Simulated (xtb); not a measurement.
xtb input (GFN1-xTB):

```bash
xtb mol.xyz --gfn 1 --sp --chrg 0 --uhf 0
```
mol.xyz:
```
3

S     -0.01709357     0.00412436     0.36533252
O      0.02559840     1.23445278    -0.37891730
O      0.00858873    -1.24270151    -0.35174774
```

Output:

```
-----------------------------------------------------------
     |                   =====================                   |
     |                           x T B                           |
     |                   =====================                   |
     |                         S. Grimme                         |
     |          Mulliken Center for Theoretical Chemistry        |
     |                    University of Bonn                     |
      -----------------------------------------------------------

   xtb is free software: you can redistribute it and/or modify it under
   the terms of the GNU Lesser General Public License as published by
   the Free Software Foundation, either version 3 of the License, or
   (at your option) any later version.

   xtb is distributed in the hope that it will be useful,
   but WITHOUT ANY WARRANTY; without even the implied warranty of
   MERCHANTABILITY or FITNESS FOR A PARTICULAR PURPOSE.  See the
   GNU Lesser General Public License for more details.

   Cite this work as:
   * C. Bannwarth, E. Caldeweyher, S. Ehlert, A. Hansen, P. Pracht,
     J. Seibert, S. Spicher, S. Grimme, WIREs Comput. Mol. Sci., 2020, 11,
     e01493. DOI: 10.1002/wcms.1493

   for GFN2-xTB:
   * C. Bannwarth, S. Ehlert and S. Grimme., J. Chem. Theory Comput., 2019,
     15, 1652-1671. DOI: 10.1021/acs.jctc.8b01176
   for GFN1-xTB:
   * S. Grimme, C. Bannwarth, P. Shushkov, J. Chem. Theory Comput., 2017,
     13, 1989-2009. DOI: 10.1021/acs.jctc.7b00118
   for GFN0-xTB:
   * P. Pracht, E. Caldeweyher, S. Ehlert, S. Grimme, ChemRxiv, 2019, preprint.
     DOI: 10.26434/chemrxiv.8326202.v1
   for GFN-FF:
   * S. Spicher and S. Grimme, Angew. Chem. Int. Ed., 2020, 59, 15665-15673.
     DOI: 10.1002/anie.202004239

   for ALPB and GBSA implicit solvation:
   * S. Ehlert, M. Stahn, S. Spicher, S. Grimme, J. Chem. Theory Comput.,
     2021, 17, 4250-4261. DOI: 10.1021/acs.jctc.1c00471

   for ddCOSMO and CPCM-X implicit solvation:
   * M. Stahn, S. Ehlert, S. Grimme, J. Phys. Chem. A,
     2023, XX, XXXX-XXXX. DOI: 10.1021/acs.jpca.3c04382

   for DFT-D4:
   * E. Caldeweyher, C. Bannwarth and S. Grimme, J. Chem. Phys., 2017,
     147, 034112. DOI: 10.1063/1.4993215
   * E. Caldeweyher, S. Ehlert, A. Hansen, H. Neugebauer, S. Spicher,
     C. Bannwarth and S. Grimme, J. Chem. Phys., 2019, 150, 154122.
     DOI: 10.1063/1.5090222
   * E. Caldeweyher, J.-M. Mewes, S. Ehlert and S. Grimme, Phys. Chem. Chem. Phys.
     2020, 22, 8499-8512. DOI: 10.1039/D0CP00502A

   for sTDA-xTB:
   * S. Grimme and C. Bannwarth, J. Chem. Phys., 2016, 145, 054103.
     DOI: 10.1063/1.4959605

   in the mass-spec context:
   * V. Asgeirsson, C. Bauer and S. Grimme, Chem. Sci., 2017, 8, 4879.
     DOI: 10.1039/c7sc00601b
   * J. Koopman and S. Grimme, ACS Omega 2019, 4, 12, 15120-15133.
     DOI: 10.1021/acsomega.9b02011

   for metadynamics refer to:
   * S. Grimme, J. Chem. Theory Comput., 2019, 155, 2847-2862
     DOI: 10.1021/acs.jctc.9b00143

   for SPH calculations refer to:
   * S. Spicher and S. Grimme, J. Chem. Theory Comput., 2021, 17, 1701-1714
     DOI: 10.1021/acs.jctc.0c01306

   for ONIOM refer to:
   * C. Plett, A. Katbashev, S. Ehlert, S. Grimme, M. Bursch,
     Phys. Chem. Chem. Phys., 2023, 25, 17860-17868. DOI: 10.1039/D3CP02178E

   for DIPRO refer to:
   * J. Kohn, N. Gildemeister, S. Grimme, D. Fazzi, A. Hansen,
     J. Chem. Phys., 2023, just accepted.

   for PTB refer to:
   * S. Grimme, M. Mueller, A. Hansen, J. Chem. Phys., 2023, 158, 124111.
     DOI: 10.1063/5.0137838

   with help from (in alphabetical order)
   P. Atkinson, C. Bannwarth, F. Bohle, G. Brandenburg, E. Caldeweyher
   M. Checinski, S. Dohm, S. Ehlert, S. Ehrlich, I. Gerasimov, C. Hölzer
   A. Katbashev, J. Kohn, J. Koopman, C. Lavigne, S. Lehtola, F. März, M. Müller,
   F. Musil, H. Neugebauer, J. Pisarek, C. Plett, P. Pracht, F. Pultar,
   J. Seibert, P. Shushkov, S. Spicher, M. Stahn, M. Steiner, T. Strunk,
   J. Stückrath, T. Rose, and J. Unsleber

   ID    Z sym.   atoms
    1   16 S      1
    2    8 O      2, 3

           -------------------------------------------------
          |                Calculation Setup                |
           -------------------------------------------------

           -------------------------------------------------
          |                 G F N 1 - x T B                 |
           -------------------------------------------------

        Reference                      10.1021/acs.jctc.7b00118
      * Hamiltonian:
        H0-scaling (s, p, d)           1.850000    2.250000    2.000000
        zeta-weighting                 0.000000
      * Dispersion:
        s8                             2.400000
        a1                             0.630000
        a2                             5.000000
        s9                             0.000000
      * Repulsion:
        kExp                           1.500000
        rExp                           1.000000
      * Coulomb:
        alpha                          2.000000
        third order                    atomic
        anisotropic                    false
      * Halogen bond correction:
        rad-scale                      1.300000
        damping                        0.440000

          ...................................................
          :                      SETUP                      :
          :.................................................:
          :  # basis functions                  18          :
          :  # atomic orbitals                  17          :
          :  # shells                            7          :
          :  # electrons                        18          :
          :  # halogen bonds                     0          :
          :  max. iterations                   250          :
          :  Hamiltonian                  GFN1-xTB          :
          :  restarted?                      false          :
          :  GBSA solvation                  false          :
          :  PC potential                    false          :
          :  electronic temp.          300.0000000     K    :
          :  accuracy                    1.0000000          :
          :  -> integral cutoff          0.2500000E+02      :
          :  -> integral neglect         0.1000000E-07      :
          :  -> SCF convergence          0.1000000E-05 Eh   :
          :  -> wf. convergence          0.2000000E-04 e    :
          :  Broyden damping             0.4000000          :
          :  net charge                          0          :
          :  unpaired electrons                  0          :
          ...................................................

 iter      E             dE          RMSdq      gap      omega  full diag
   1    -13.0471336 -0.130471E+02  0.771E+00    3.52       0.0  T
   2    -13.0453481  0.178541E-02  0.411E+00    3.34       1.0  T
   3    -12.9972191  0.481291E-01  0.328E+00    3.79       1.0  T
   4    -13.0493635 -0.521445E-01  0.645E-02    3.43       1.0  T
   5    -13.0493853 -0.217443E-04  0.272E-02    3.43       2.1  T
   6    -13.0493862 -0.943307E-06  0.345E-03    3.43      16.7  T
   7    -13.0493863 -0.877880E-07  0.558E-05    3.43    1034.3  T
   8    -13.0493863 -0.218368E-10  0.651E-06    3.43    8867.2  T

   *** convergence criteria satisfied after 8 iterations ***

         #    Occupation            Energy/Eh            Energy/eV
      -------------------------------------------------------------
         1        2.0000           -1.0688832             -29.0858
       ...           ...                  ...                  ...
         3        2.0000           -0.8041095             -21.8809
         4        2.0000           -0.6997014             -19.0398
         5        2.0000           -0.6877637             -18.7150
         6        2.0000           -0.6752458             -18.3744
         7        2.0000           -0.6138294             -16.7031
         8        2.0000           -0.5962175             -16.2239
         9        2.0000           -0.5561850             -15.1346 (HOMO)
        10                         -0.4302884             -11.7087 (LUMO)
        11                         -0.2834442              -7.7129
        12                         -0.2429478              -6.6109
        13                         -0.1504857              -4.0949
        14                         -0.0803039              -2.1852
       ...                                ...                  ...
        17                          1.0940563              29.7708
      -------------------------------------------------------------
                  HL-Gap            0.1258966 Eh            3.4258 eV
             Fermi-level           -0.4932367 Eh          -13.4217 eV

 SCC (total)                   0 d,  0 h,  0 min,  0.005 sec
 SCC setup                      ...        0 min,  0.000 sec (  1.845%)
 Dispersion                     ...        0 min,  0.000 sec (  0.568%)
 classical contributions        ...        0 min,  0.000 sec (  0.332%)
 integral evaluation            ...        0 min,  0.001 sec ( 23.852%)
 iterations                     ...        0 min,  0.002 sec ( 37.058%)
 molecular gradient             ...        0 min,  0.002 sec ( 32.043%)
 printout                       ...        0 min,  0.000 sec (  4.031%)

         :::::::::::::::::::::::::::::::::::::::::::::::::::::
         ::                     SUMMARY                     ::
         :::::::::::::::::::::::::::::::::::::::::::::::::::::
         :: total energy             -12.994999348241 Eh    ::
         :: gradient norm              0.001321127893 Eh/a0 ::
         :: HOMO-LUMO gap              3.425819982184 eV    ::
         ::.................................................::
         :: SCC energy               -13.049386312072 Eh    ::
         :: -> electrostatic           0.043090019204 Eh    ::
         :: repulsion energy           0.054889622395 Eh    ::
         :: dispersion energy         -0.000502658565 Eh    ::
         :: halogen bond corr.         0.000000000000 Eh    ::
         :: add. restraining           0.000000000000 Eh    ::
         :: total charge              -0.000000000000 e     ::
         :::::::::::::::::::::::::::::::::::::::::::::::::::::

           -------------------------------------------------
          |                Property Printout                |
           -------------------------------------------------

    * Orbital Energies and Occupations

         #    Occupation            Energy/Eh            Energy/eV
      -------------------------------------------------------------
         1        2.0000           -1.0688832             -29.0858
         2        2.0000           -0.8766577             -23.8551
         3        2.0000           -0.8041095             -21.8809
         4        2.0000           -0.6997014             -19.0398
         5        2.0000           -0.6877637             -18.7150
         6        2.0000           -0.6752458             -18.3744
         7        2.0000           -0.6138294             -16.7031
         8        2.0000           -0.5962175             -16.2239
         9        2.0000           -0.5561850             -15.1346 (HOMO)
        10                         -0.4302884             -11.7087 (LUMO)
        11                         -0.2834442              -7.7129
        12                         -0.2429478              -6.6109
        13                         -0.1504857              -4.0949
        14                         -0.0803039              -2.1852
        15                         -0.0720694              -1.9611
        16                          0.4446455              12.0994
        17                          1.0940563              29.7708
      -------------------------------------------------------------
Note: The following floating-point exceptions are signalling: IEEE_DENORMAL
normal termination of xtb
                  HL-Gap            0.1258966 Eh            3.4258 eV
             Fermi-level           -0.4932367 Eh          -13.4217 eV

  Mulliken/CM5 charges         n(s)   n(p)   n(d)
     1S     0.52703  0.61317   1.832  2.938  0.703
     2O    -0.26351 -0.30658   1.719  4.545  0.000
     3O    -0.26351 -0.30658   1.719  4.545  0.000

Wiberg/Mayer (AO) data.
largest (>0.10) Wiberg bond orders for each atom

 ---------------------------------------------------------------------------
     #   Z sym  total        # sym  WBO       # sym  WBO       # sym  WBO
 ---------------------------------------------------------------------------
     1  16 S    4.117 --     2 O    2.059     3 O    2.059
     2   8 O    2.293 --     1 S    2.059     3 O    0.234
     3   8 O    2.293 --     1 S    2.059     2 O    0.234
 ---------------------------------------------------------------------------

Topologies differ in total number of bonds
Writing topology from bond orders to xtbtopo.mol

 dipole moment from electron density (au)
     X       Y       Z
  -0.0446   0.0108   0.9523  total (Debye):    2.423

           -------------------------------------------------
          | TOTAL ENERGY              -12.994999348241 Eh   |
          | GRADIENT NORM               0.001321127893 Eh/α |
          | HOMO-LUMO GAP               3.425819982184 eV   |
           -------------------------------------------------

------------------------------------------------------------------------
------------------------------------------------------------------------
 total:
 SCF:
```
